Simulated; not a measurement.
EuO:
```yaml
crystal:
  lattice:
    - [0.00000, 2.48412, 2.48412]
    - [2.48412, 0.00000, 2.48412]
    - [2.48412, 2.48412, 0.00000]
  atoms:
    - { symbol: Eu, position: [0.00000, 0.00000, 0.00000] }
    - { symbol: O, position: [0.50000, 0.50000, 0.50000] }
```

Relaxed with PBEsol. The run started spin-polarised and ended ferromagnetic, with ↓ the majority spin (final moment −6.92 μB per cell). Special points in fractions of this cell's reciprocal vectors: Γ (0.000, 0.000, 0.000); X (0.500, 0.000, 0.500); U (0.625, 0.250, 0.625); K (0.375, 0.375, 0.750); L (0.500, 0.500, 0.500); W (0.500, 0.250, 0.750).

**Question.** List the band energies nearest the Fermi level at these points for PBEsol (plane waves, PAW).

**Answer.** In eV from the Fermi level; about four levels below and three above (degenerate sets whole), none deeper than 8.9 eV; … stands for higher levels left out; points with the same levels are listed once.

```
k                            below                above
---  -----------------------------  -------------------
Γ ↑              -4.02 -4.02 -4.02  1.14 2.70 2.70 2.70
X ↑        -3.85 -3.85 -3.77 -0.62  3.97 4.03 4.18 4.18
U ↑              -4.81 -4.50 -3.92       1.00 3.59 3.95
L ↑              -6.22 -5.30 -5.30  3.25 3.50 3.90 3.90
W ↑              -5.24 -3.97 -3.97  2.21 2.21 4.10 4.10
Γ ↓        -0.76 -0.26 -0.26 -0.26  0.08 0.12 0.12 0.12
X ↓  -0.41 -0.41 -0.32 -0.01 -0.01          3.96 6.18 …
U ↓        -0.41 -0.38 -0.31 -0.18       0.74 4.08 5.02
L ↓        -0.31 -0.31 -0.29 -0.25       2.46 4.72 4.72
W ↓  -0.44 -0.44 -0.32 -0.31 -0.29       1.98 1.98 4.80
```

Space group Fm-3m (rock salt). The cell was relaxed with PBEsol under the symmetry of its start. Spin order of the final state: ferromagnetic, chosen from 4 collinear starts compared on coarse meshes (ties went to the first, and starts can fall back to one state), not a proven ground state. Textbook magnetic order: ferromagnetic. Caveat: open 4f shells can settle in a state that is not the lowest. No Hubbard U is applied. The measured gap is 1.12 eV (compiled measured gap; kind and temperature not stated; temperature not stated; sources disagree; as given in Manish Kothakonda, Aaron D. Kaplan, Eric B. Isaacs et al., ACS Materials Au (2022), arXiv:2208.02841), which this level misses. Spin–orbit coupling is left out wherever it is not named.

Potentials: the later of the program's two PAW sets.
